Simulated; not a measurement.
Relaxed-ion elastic tensor of SnTe (rock salt, Fm-3m) in GPa (Voigt order), LDA in a plane-wave PAW code; density 6.75 g/cm³, 30.31 Å³ per atom.

```json
[
 {"": "1", "1": "144", "2": "3.1", "3": "3.1", "4": "0.0", "5": "0.0", "6": "0.0"},
 {"": "2", "1": "3.1", "2": "144", "3": "3.1", "4": "0.0", "5": "0.0", "6": "0.0"},
 {"": "3", "1": "3.1", "2": "3.1", "3": "144", "4": "0.0", "5": "0.0", "6": "0.0"},
 {"": "4", "1": "0.0", "2": "0.0", "3": "0.0", "4": "16.5", "5": "0.0", "6": "0.0"},
 {"": "5", "1": "0.0", "2": "0.0", "3": "0.0", "4": "0.0", "5": "16.5", "6": "0.0"},
 {"": "6", "1": "0.0", "2": "0.0", "3": "0.0", "4": "0.0", "5": "0.0", "6": "16.5"}
]
```

Q: Is the crystal mechanically stable?

A: Yes: the smallest eigenvalue of C is 16.5 GPa.

Q: Work out the Voigt, Reuss and Hill averages.

A: K_V = 50.1, K_R = 50.1, K_H = 50.1; G_V = 38.1, G_R = 23.8, G_H = 31.0 GPa.

Q: Give Young's modulus, Poisson's ratio, Pugh's ratio and the universal anisotropy index.

A: E = 9KG/(3K + G) = 77.0 GPa; ν = 0.24; K/G = 1.62 (brittle by the Pugh limit of 1.75); A_U = 5G_V/G_R + K_V/K_R − 6 = 3.02.

Q: Estimate the sound speeds and the Debye temperature.

A: v_l = √((K + 4G/3)/ρ) = 3680 m/s, v_t = √(G/ρ) = 2140 m/s, mean 2380 m/s; Θ = (h/k)(3n/4πV)^(1/3) v_m = 227 K.

Q: Give the Zener ratio and Young's modulus along [100], [110] and [111].

A: A = 2C44/(C11 − C12) = 0.23; 1/E = S11 − 2(S11 − S12 − S44/2)Γ with Γ = 0, 1/4, 1/3 gives 144, 53.9, 44.6 GPa.

Q: Solve the Christoffel equation for the three sound speeds along [100], [110], [111].

A: Eigenvalues of C_ijkl n_j n_l equal ρv². In km/s, slowest first: [100] 1.56, 1.56, 4.63; [110] 1.56, 3.24, 3.66; [111] 2.79, 2.79, 3.27.

Symmetry was held in the LDA relaxation; of distortions, only those at the zone centre were tested. The measured gap is 0.30 eV (bulk gap, ARPES or transport; rounded; 0 K or low temperature; 4 K; as given in Yoichi Ando, Journal of the Physical Society of Japan (2013), arXiv:1304.5693), which this level misses. As this level gives no gap, shear constants depend on the k-mesh and smearing (Fermi–Dirac, 0.1 eV here). Spin–orbit coupling is left out wherever it is not named.

Potentials: the later of the program's two PAW sets.
